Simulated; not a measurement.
# SiP (quartet): from Hartree-Fock to the top rungs at distance Si1–P2 = 2.343 Å, 6-31G

How much of the correlation energy of SiP (quartet) does each wave-function method recover here?

Program: an electronic-structure code, Gaussian basis. Level of theory: 6-31G, core rule «outside noble gas», up to 10 orbitals frozen. These are calculated values, not measurements.

Plan: UHF; CCSD(T) on ROHF; CCSD(T) on UHF; BCCD(T) on ROHF; CISD; CCSDT(Q) on ROHF; CCSDT(Q) on UHF; CISDTQ; CCSDTQ on ROHF; CCSDTQ on UHF; CASSCF and MRCISD+Q, 5 electrons in 5 orbitals; CASSCF and NEVPT2, 5 electrons in 5 orbitals; CASSCF and MRCISD+Q, 9 electrons in 8 orbitals; CASSCF and NEVPT2, 9 electrons in 8 orbitals; Full CI; Full CI in the symmetry of the determinant.

25 further runs of the same task are left out: 19 that didn't finish, 6 set aside as unsound or not needed.

## 1. The geometry

The geometry derives from a PBE0/def2-TZVP stationary point (not a proven minimum). One bond is set to the value named and the two fragments are kept rigid.

2 atoms, charge 0, spin multiplicity 4.

Atoms are counted from 1 here; the program's logs count them from 0.

Bond lengths: Si1–P2 2.343 Å.

In the tables R marks a restricted open-shell determinant and U an unrestricted one; 'pair' is the active space of 5 electrons in 5 orbitals; 'valence' is the active space of 9 electrons in 8 orbitals; energies count from the table's Hartree-Fock row.

## 2. UHF

in.yaml reads:

```yaml
crystal:
  periodic: [false, false, false]
  atoms:
    - {symbol: Si, position_ang: [0.000000, 0.000000, 0.000000]}
    - {symbol: P, position_ang: [0.000000, 0.000000, 2.343000]}
basis:
  gaussian: {orbitals: 6-31G}
magnetization: {spin_polarized: true, initial_magnetization: 3}
hamiltonian: {xc: hf}
output: {orbitals: {seedname: orbitals}}
```

Run with:

```console
$ dft run in.yaml --threads 1 --pin off --events-out ev --progress --plain --max-ram 2393MiB
```

What it wrote:

```text
Functional definition: HF
  name "HF"
  cite "Fock, Z. Phys. 61, 126 (1930) doi:10.1007/BF01340294"
  parent pbe
  exchange = exact_x
  correlation = 0
280 factors; integrals over basis functions are off by at most 1.5e-4 eV
mean field evaluation 1: about -17129.3638 eV, gradient 4.4e0 eV
mean field evaluation 2: about -17129.3665 eV, gradient 4.4e0 eV
mean field evaluation 4: about -17129.6758 eV, gradient 5.1e-1 eV
mean field evaluation 8: about -17129.6888 eV, gradient 7.8e-3 eV
mean field evaluation 16: about -17126.3237 eV, gradient 8.3e0 eV
mean field evaluation 32: about -17129.5748 eV, gradient 4.9e-1 eV
mean field evaluation 64: about -17127.4820 eV, gradient 4.3e0 eV
mean field evaluation 96: about -17128.9984 eV, gradient 1.0e0 eV
mean field evaluation 128: about -17129.0232 eV, gradient 6.8e-2 eV
mean field -17129.68875283 eV, -629.5044507465 hartree, gradient 3.3e-6 eV, S^2 3.769154; 8 other end points of the search recorded, 0 dependent functions left out
reference -17129.68875283 eV, -629.5044507465 hartree; 16, 13 occupied and 10, 13 virtual orbitals, 280 factors
Total energy: -17129.68875283 eV, -629.5044507465 hartree
```

Wall time 0.45 s (1 thread of Arm Neoverse V2, shared host).

From the report: ⟨S²⟩ of the determinant 3.769 (pure quartet: 3.75).

## 3. CCSD(T) on ROHF

in.yaml reads:

```yaml
crystal:
  periodic: [false, false, false]
  atoms:
    - {symbol: Si, position_ang: [0.000000, 0.000000, 0.000000]}
    - {symbol: P, position_ang: [0.000000, 0.000000, 2.343000]}
basis:
  gaussian: {orbitals: 6-31G}
magnetization: {spin_polarized: false, initial_magnetization: 3}
correlation: {method: ccsd_t, electrons: outside_noble_gas}
```

The command is unchanged.

What it wrote, cut to the lines that bear on the results:

```text
Functional definition: HF
  name "HF"
  cite "Fock, Z. Phys. 61, 126 (1930) doi:10.1007/BF01340294"
  parent pbe
[...]
280 factors; integrals over basis functions are off by at most 1.5e-4 eV
[...]
mean field -17129.62469131 eV, -629.5020965290 hartree, gradient 2.2e-6 eV, S^2 3.750000; 13 other end points of the search recorded, 0 dependent functions left out
[...]
determinant -17129.62469131 eV, -629.5020965290 hartree, with singles and doubles -17131.54737011 eV, -629.5727536716 hartree
determinant -17128.88954454 eV, -629.4750803834 hartree, with singles and doubles -17131.41847011 eV, -629.5680166841 hartree
determinant -17128.43851323 eV, -629.4585052887 hartree, with singles and doubles -17130.80849874 eV, -629.5456006496 hartree
determinant -17129.62469131 eV, -629.5020965290 hartree, with singles and doubles -17131.54808982 eV, -629.5727801206 hartree
determinant -17128.88954454 eV, -629.4750803834 hartree, with singles and doubles -17131.48453637 eV, -629.5704445742 hartree
[...]
10 core orbitals not correlated: weight in the atoms' cores, before any rotation towards them, 1.000 or more for the frozen orbitals, at most 0.000 for the correlated occupied ones
reference -17129.62469131 eV, -629.5020965290 hartree; 6, 3 occupied and 10, 13 virtual orbitals, 280 factors
second order -1.35407762 eV of doubles, -0.03304994 eV of singles
cycle   1  -1.92339725 eV  change    1.3e-6 eV  update   1.7e-6
perturbative correction -0.03935198 eV, -0.0014461585 hartree
Total energy: -17131.58744053 eV, -629.5742262325 hartree
```

It took 1.2 s on 1 thread of Arm Neoverse V2, shared host.

From the report: correlation -1.9627 eV; T1 0.025; largest double amplitude 0.09.

## 4. CCSD(T) on UHF

in.yaml, as its differences from that of step 3:

```diff
@@ -7,3 +7,3 @@
   gaussian: {orbitals: 6-31G}
-magnetization: {spin_polarized: false, initial_magnetization: 3}
+magnetization: {spin_polarized: true, initial_magnetization: 3}
 correlation: {method: ccsd_t, electrons: outside_noble_gas}
```

The command is unchanged.

What it wrote, cut to the lines that bear on the results:

```text
Functional definition: HF
  name "HF"
  cite "Fock, Z. Phys. 61, 126 (1930) doi:10.1007/BF01340294"
  parent pbe
[...]
280 factors; integrals over basis functions are off by at most 1.5e-4 eV
[...]
mean field -17129.68875283 eV, -629.5044507465 hartree, gradient 2.5e-6 eV, S^2 3.769154; 20 other end points of the search recorded, 0 dependent functions left out
determinant -17129.68875283 eV, -629.5044507465 hartree, with singles and doubles -17131.54784374 eV, -629.5727710774 hartree
determinant -17129.13806649 eV, -629.4842133965 hartree, with singles and doubles -17131.42634838 eV, -629.5683062051 hartree
determinant -17129.02365952 eV, -629.4800090179 hartree, with singles and doubles -17131.43312503 eV, -629.5685552424 hartree
determinant -17128.97038222 eV, -629.4780511135 hartree, with singles and doubles -17131.44253149 eV, -629.5689009234 hartree
[...]
determinant -17129.68875283 eV, -629.5044507465 hartree, with singles and doubles -17131.54860083 eV, -629.5727988998 hartree
determinant -17129.13806649 eV, -629.4842133965 hartree, with singles and doubles -17131.53762608 eV, -629.5723955852 hartree
determinant -17129.02365952 eV, -629.4800090179 hartree, with singles and doubles -17131.55558532 eV, -629.5730555751 hartree
determinant -17128.97038222 eV, -629.4780511135 hartree, with singles and doubles -17131.51191125 eV, -629.5714505825 hartree
10 core orbitals not correlated: weight in the atoms' cores, before any rotation towards them, 1.000 or more for the frozen orbitals, at most 0.000 for the correlated occupied ones
reference -17129.68875283 eV, -629.5044507465 hartree; 6, 3 occupied and 10, 13 virtual orbitals, 280 factors
second order -1.33012102 eV of doubles, -0.00000000 eV of singles
cycle   1  -1.85984654 eV  change    1.5e-6 eV  update   1.5e-6
perturbative correction -0.03890137 eV, -0.0014295990 hartree
Total energy: -17131.58750074 eV, -629.5742284452 hartree
```

Wall time 1.8 s (1 thread of Arm Neoverse V2, shared host).

From the report: ⟨S²⟩ of the determinant 3.769 (pure quartet: 3.75); correlation -1.8987 eV; T1 0.022; largest double amplitude 0.09.

## 5. BCCD(T) on ROHF

in.yaml reads:

```yaml
crystal:
  periodic: [false, false, false]
  atoms:
    - {symbol: Si, position_ang: [0.000000, 0.000000, 0.000000]}
    - {symbol: P, position_ang: [0.000000, 0.000000, 2.343000]}
basis:
  gaussian: {orbitals: 6-31G}
magnetization: {spin_polarized: false, initial_magnetization: 3}
correlation: {method: bccd_t, electrons: outside_noble_gas}
```

The command is unchanged.

What it wrote, cut to the lines that bear on the results:

```text
Functional definition: HF
  name "HF"
  cite "Fock, Z. Phys. 61, 126 (1930) doi:10.1007/BF01340294"
  parent pbe
[...]
280 factors; integrals over basis functions are off by at most 1.5e-4 eV
[...]
mean field -17129.62469131 eV, -629.5020965290 hartree, gradient 2.2e-6 eV, S^2 3.750000; 13 other end points of the search recorded, 0 dependent functions left out
[...]
determinant -17129.62469131 eV, -629.5020965290 hartree, with singles and doubles -17131.54737011 eV, -629.5727536716 hartree
determinant -17128.88954454 eV, -629.4750803834 hartree, with singles and doubles -17131.41847011 eV, -629.5680166841 hartree
determinant -17128.43851323 eV, -629.4585052887 hartree, with singles and doubles -17130.80849874 eV, -629.5456006496 hartree
determinant -17129.62469131 eV, -629.5020965290 hartree, with singles and doubles -17131.54808982 eV, -629.5727801206 hartree
determinant -17128.88954454 eV, -629.4750803834 hartree, with singles and doubles -17131.48453637 eV, -629.5704445742 hartree
[...]
10 core orbitals not correlated: weight in the atoms' cores, before any rotation towards them, 1.000 or more for the frozen orbitals, at most 0.000 for the correlated occupied ones
reference -17129.62469131 eV, -629.5020965290 hartree; 6, 3 occupied and 10, 13 virtual orbitals, 280 factors
second order -1.35407762 eV of doubles, -0.03304994 eV of singles
cycle   1  -1.92105320 eV  change    2.3e-3 eV  update   7.7e-3
[...]
cycle   9  -1.91624749 eV  change    5.5e-6 eV  update   6.5e-6
perturbative correction -0.04495210 eV, -0.0016519593 hartree
Total energy: -17131.58589090 eV, -629.5741692845 hartree
```

It took 1.3 s on 1 thread of Arm Neoverse V2, shared host.

From the report: correlation -1.9612 eV; largest double amplitude 0.09.

## 6. CISD

in.yaml, as its differences from that of step 5:

```diff
@@ -8,2 +8,2 @@
 magnetization: {spin_polarized: false, initial_magnetization: 3}
-correlation: {method: bccd_t, electrons: outside_noble_gas}
+correlation: {active_space: {ras: {orbitals: [3, 3, 10], electrons: 9, max_holes: 2, max_particles: 2}, fixed_orbitals: true}}
```

Same command.

What it wrote:

```text
Functional definition: HF
  name "HF"
  cite "Fock, Z. Phys. 61, 126 (1930) doi:10.1007/BF01340294"
  parent pbe
  exchange = exact_x
  correlation = 0
280 factors; integrals over basis functions are off by at most 1.5e-4 eV
mean field evaluation 1: about -17129.2240 eV, gradient 5.3e0 eV
mean field evaluation 2: about -17129.2258 eV, gradient 5.3e0 eV
mean field evaluation 4: about -17129.6123 eV, gradient 6.6e-1 eV
mean field evaluation 8: about -17129.6247 eV, gradient 1.9e-4 eV
mean field evaluation 16: about -17128.8895 eV, gradient 1.9e-2 eV
mean field evaluation 32: about -17129.6277 eV, gradient 1.1e-1 eV
mean field evaluation 64: about -17128.7740 eV, gradient 2.9e0 eV
mean field -17129.62469131 eV, -629.5020965290 hartree, gradient 2.2e-6 eV, S^2 3.750000; 12 other end points of the search recorded, 0 dependent functions left out
reference -17129.62469131 eV, -629.5020965290 hartree; 16, 13 occupied and 10, 13 virtual orbitals, 280 factors
state -17131.47946844 eV, -629.5702583312 hartree
Total energy: -17131.47946844 eV, -629.5702583312 hartree
```

It took 0.81 s on 1 thread of Arm Neoverse V2, shared host.

From the report: 3,223 determinants.

## 7. CCSDT(Q) on ROHF

in.yaml, as its differences from that of step 6:

```diff
@@ -8,2 +8,2 @@
 magnetization: {spin_polarized: false, initial_magnetization: 3}
-correlation: {active_space: {ras: {orbitals: [3, 3, 10], electrons: 9, max_holes: 2, max_particles: 2}, fixed_orbitals: true}}
+correlation: {method: ccsdt_q, electrons: outside_noble_gas}
```

Launched as before.

What it wrote, cut to the lines that bear on the results:

```text
Functional definition: HF
  name "HF"
  cite "Fock, Z. Phys. 61, 126 (1930) doi:10.1007/BF01340294"
  parent pbe
[...]
495 factors; integrals over basis functions are off by at most 4.7e-8 eV
[...]
mean field -17129.62480157 eV, -629.5021005810 hartree, gradient 2.3e-6 eV, S^2 3.750000; 13 other end points of the search recorded, 0 dependent functions left out
[...]
determinant -17129.62480157 eV, -629.5021005810 hartree, with singles and doubles -17131.54746188 eV, -629.5727570443 hartree
determinant -17128.88968822 eV, -629.4750856638 hartree, with singles and doubles -17131.41857113 eV, -629.5680203964 hartree
determinant -17128.43868909 eV, -629.4585117514 hartree, with singles and doubles -17130.80865482 eV, -629.5456063854 hartree
determinant -17129.62480157 eV, -629.5021005810 hartree, with singles and doubles -17131.54818141 eV, -629.5727834864 hartree
determinant -17128.88968822 eV, -629.4750856638 hartree, with singles and doubles -17131.48463001 eV, -629.5704480156 hartree
[...]
10 core orbitals not correlated: weight in the atoms' cores, before any rotation towards them, 1.000 or more for the frozen orbitals, at most 0.000 for the correlated occupied ones
reference -17129.62480157 eV, -629.5021005810 hartree; 6, 3 occupied and 10, 13 virtual orbitals, 495 factors
second order -1.35410551 eV of doubles, -0.03304910 eV of singles
cycle   1  -1.71562487 eV  change   -3.3e-1 eV  update   7.0e-2
[...]
cycle  17  -1.97866691 eV  change   -7.6e-7 eV  update   9.7e-7
perturbative correction -0.00250132 eV, -0.0000919218 hartree
Total energy: -17131.60596980 eV, -629.5749071704 hartree
```

It took 3.2 s on 1 thread of Arm Neoverse V2, shared host.

From the report: correlation -1.9812 eV; T1 0.024; largest double amplitude 0.10.

## 8. CCSDT(Q) on UHF

in.yaml, as its differences from that of step 7:

```diff
@@ -7,3 +7,3 @@
   gaussian: {orbitals: 6-31G}
-magnetization: {spin_polarized: false, initial_magnetization: 3}
+magnetization: {spin_polarized: true, initial_magnetization: 3}
 correlation: {method: ccsdt_q, electrons: outside_noble_gas}
```

The command is unchanged.

What it wrote, cut to the lines that bear on the results:

```text
Functional definition: HF
  name "HF"
  cite "Fock, Z. Phys. 61, 126 (1930) doi:10.1007/BF01340294"
  parent pbe
[...]
495 factors; integrals over basis functions are off by at most 4.7e-8 eV
[...]
mean field -17129.68886313 eV, -629.5044548000 hartree, gradient 2.6e-6 eV, S^2 3.769156; 20 other end points of the search recorded, 0 dependent functions left out
determinant -17129.68886313 eV, -629.5044548000 hartree, with singles and doubles -17131.54793585 eV, -629.5727744623 hartree
determinant -17129.13821322 eV, -629.4842187890 hartree, with singles and doubles -17131.42644842 eV, -629.5683098816 hartree
determinant -17129.02380901 eV, -629.4800145119 hartree, with singles and doubles -17131.43322533 eV, -629.5685589282 hartree
determinant -17128.97052512 eV, -629.4780563649 hartree, with singles and doubles -17131.44263318 eV, -629.5689046606 hartree
[...]
determinant -17129.13821322 eV, -629.4842187890 hartree, with singles and doubles -17131.53771617 eV, -629.5723988961 hartree
determinant -17129.02380901 eV, -629.4800145119 hartree, with singles and doubles -17131.55566679 eV, -629.5730585690 hartree
determinant -17128.97052512 eV, -629.4780563649 hartree, with singles and doubles -17131.51200181 eV, -629.5714539105 hartree
10 core orbitals not correlated: weight in the atoms' cores, before any rotation towards them, 1.000 or more for the frozen orbitals, at most 0.000 for the correlated occupied ones
reference -17129.68886313 eV, -629.5044548000 hartree; 6, 3 occupied and 10, 13 virtual orbitals, 495 factors
second order -1.33014663 eV of doubles, -0.00000000 eV of singles
cycle   1  -1.64830345 eV  change   -3.2e-1 eV  update   7.0e-2
[...]
cycle  17  -1.91486336 eV  change   -9.7e-7 eV  update   9.8e-7
perturbative correction -0.00263416 eV, -0.0000968038 hartree
Total energy: -17131.60636065 eV, -629.5749215341 hartree
```

It took 4 s on 1 thread of Arm Neoverse V2, shared host.

From the report: ⟨S²⟩ of the determinant 3.769 (pure quartet: 3.75); correlation -1.9175 eV; T1 0.022; largest double amplitude 0.10.

## 9. CISDTQ

in.yaml reads:

```yaml
crystal:
  periodic: [false, false, false]
  atoms:
    - {symbol: Si, position_ang: [0.000000, 0.000000, 0.000000]}
    - {symbol: P, position_ang: [0.000000, 0.000000, 2.343000]}
basis:
  gaussian: {orbitals: 6-31G}
magnetization: {spin_polarized: false, initial_magnetization: 3}
correlation: {active_space: {ras: {orbitals: [3, 3, 10], electrons: 9, max_holes: 4, max_particles: 4}, fixed_orbitals: true}}
```

The command is unchanged.

What it wrote:

```text
Functional definition: HF
  name "HF"
  cite "Fock, Z. Phys. 61, 126 (1930) doi:10.1007/BF01340294"
  parent pbe
  exchange = exact_x
  correlation = 0
280 factors; integrals over basis functions are off by at most 1.5e-4 eV
mean field evaluation 1: about -17129.2240 eV, gradient 5.3e0 eV
mean field evaluation 2: about -17129.2258 eV, gradient 5.3e0 eV
mean field evaluation 4: about -17129.6123 eV, gradient 6.6e-1 eV
mean field evaluation 8: about -17129.6247 eV, gradient 1.9e-4 eV
mean field evaluation 16: about -17128.8895 eV, gradient 1.9e-2 eV
mean field evaluation 32: about -17129.6277 eV, gradient 1.1e-1 eV
mean field evaluation 64: about -17128.7740 eV, gradient 2.9e0 eV
mean field -17129.62469131 eV, -629.5020965290 hartree, gradient 2.2e-6 eV, S^2 3.750000; 12 other end points of the search recorded, 0 dependent functions left out
reference -17129.62469131 eV, -629.5020965290 hartree; 16, 13 occupied and 10, 13 virtual orbitals, 280 factors
state -17131.91419142 eV, -629.5862341061 hartree
Total energy: -17131.91419142 eV, -629.5862341061 hartree
```

Run time: 6 s. Hardware: 1 thread of Arm Neoverse V2, shared host.

From the report: 180,570 determinants.

## 10. CCSDTQ on ROHF

in.yaml, as its differences from that of step 9:

```diff
@@ -8,2 +8,2 @@
 magnetization: {spin_polarized: false, initial_magnetization: 3}
-correlation: {active_space: {ras: {orbitals: [3, 3, 10], electrons: 9, max_holes: 4, max_particles: 4}, fixed_orbitals: true}}
+correlation: {method: ccsdtq, electrons: outside_noble_gas}
```

Launched as before.

What it wrote, cut to the lines that bear on the results:

```text
Functional definition: HF
  name "HF"
  cite "Fock, Z. Phys. 61, 126 (1930) doi:10.1007/BF01340294"
  parent pbe
[...]
495 factors; integrals over basis functions are off by at most 4.7e-8 eV
[...]
mean field -17129.62480157 eV, -629.5021005810 hartree, gradient 2.3e-6 eV, S^2 3.750000; 13 other end points of the search recorded, 0 dependent functions left out
[...]
determinant -17129.62480157 eV, -629.5021005810 hartree, with singles and doubles -17131.54746188 eV, -629.5727570443 hartree
determinant -17128.88968822 eV, -629.4750856638 hartree, with singles and doubles -17131.41857113 eV, -629.5680203964 hartree
determinant -17128.43868909 eV, -629.4585117514 hartree, with singles and doubles -17130.80865482 eV, -629.5456063854 hartree
determinant -17129.62480157 eV, -629.5021005810 hartree, with singles and doubles -17131.54818141 eV, -629.5727834864 hartree
determinant -17128.88968822 eV, -629.4750856638 hartree, with singles and doubles -17131.48463001 eV, -629.5704480156 hartree
[...]
10 core orbitals not correlated: weight in the atoms' cores, before any rotation towards them, 1.000 or more for the frozen orbitals, at most 0.000 for the correlated occupied ones
reference -17129.62480157 eV, -629.5021005810 hartree; 6, 3 occupied and 10, 13 virtual orbitals, 495 factors
second order -1.35410551 eV of doubles, -0.03304910 eV of singles
cycle   1  -1.71562487 eV  change   -3.3e-1 eV  update   7.1e-2
[...]
cycle  21  -1.98195459 eV  change   -2.8e-8 eV  update   6.8e-7
Total energy: -17131.60675616 eV, -629.5749360689 hartree
```

Wall time 20 s (1 thread of Arm Neoverse V2, shared host).

From the report: correlation -1.9820 eV; T1 0.024; largest double amplitude 0.10.

## 11. CCSDTQ on UHF

in.yaml, as its differences from that of step 10:

```diff
@@ -7,3 +7,3 @@
   gaussian: {orbitals: 6-31G}
-magnetization: {spin_polarized: false, initial_magnetization: 3}
+magnetization: {spin_polarized: true, initial_magnetization: 3}
 correlation: {method: ccsdtq, electrons: outside_noble_gas}
```

Launched as before.

What it wrote, cut to the lines that bear on the results:

```text
Functional definition: HF
  name "HF"
  cite "Fock, Z. Phys. 61, 126 (1930) doi:10.1007/BF01340294"
  parent pbe
[...]
495 factors; integrals over basis functions are off by at most 4.7e-8 eV
[...]
mean field -17129.68886313 eV, -629.5044548000 hartree, gradient 2.6e-6 eV, S^2 3.769156; 20 other end points of the search recorded, 0 dependent functions left out
determinant -17129.68886313 eV, -629.5044548000 hartree, with singles and doubles -17131.54793585 eV, -629.5727744623 hartree
determinant -17129.13821322 eV, -629.4842187890 hartree, with singles and doubles -17131.42644842 eV, -629.5683098816 hartree
determinant -17129.02380901 eV, -629.4800145119 hartree, with singles and doubles -17131.43322533 eV, -629.5685589282 hartree
determinant -17128.97052512 eV, -629.4780563649 hartree, with singles and doubles -17131.44263318 eV, -629.5689046606 hartree
[...]
determinant -17129.68886313 eV, -629.5044548000 hartree, with singles and doubles -17131.54869264 eV, -629.5728022738 hartree
determinant -17129.13821322 eV, -629.4842187890 hartree, with singles and doubles -17131.53771617 eV, -629.5723988961 hartree
determinant -17129.02380901 eV, -629.4800145119 hartree, with singles and doubles -17131.55566679 eV, -629.5730585690 hartree
determinant -17128.97052512 eV, -629.4780563649 hartree, with singles and doubles -17131.51200181 eV, -629.5714539105 hartree
10 core orbitals not correlated: weight in the atoms' cores, before any rotation towards them, 1.000 or more for the frozen orbitals, at most 0.000 for the correlated occupied ones
reference -17129.68886313 eV, -629.5044548000 hartree; 6, 3 occupied and 10, 13 virtual orbitals, 495 factors
second order -1.33014663 eV of doubles, -0.00000000 eV of singles
cycle   1  -1.64830345 eV  change   -3.2e-1 eV  update   7.0e-2
[...]
cycle  21  -1.91811576 eV  change   -1.1e-7 eV  update   7.7e-7
Total energy: -17131.60697889 eV, -629.5749442538 hartree
```

It took 21 s on 1 thread of Arm Neoverse V2, shared host.

From the report: ⟨S²⟩ of the determinant 3.769 (pure quartet: 3.75); correlation -1.9181 eV; T1 0.022; largest double amplitude 0.10.

(Continued in part 2 of 2.)
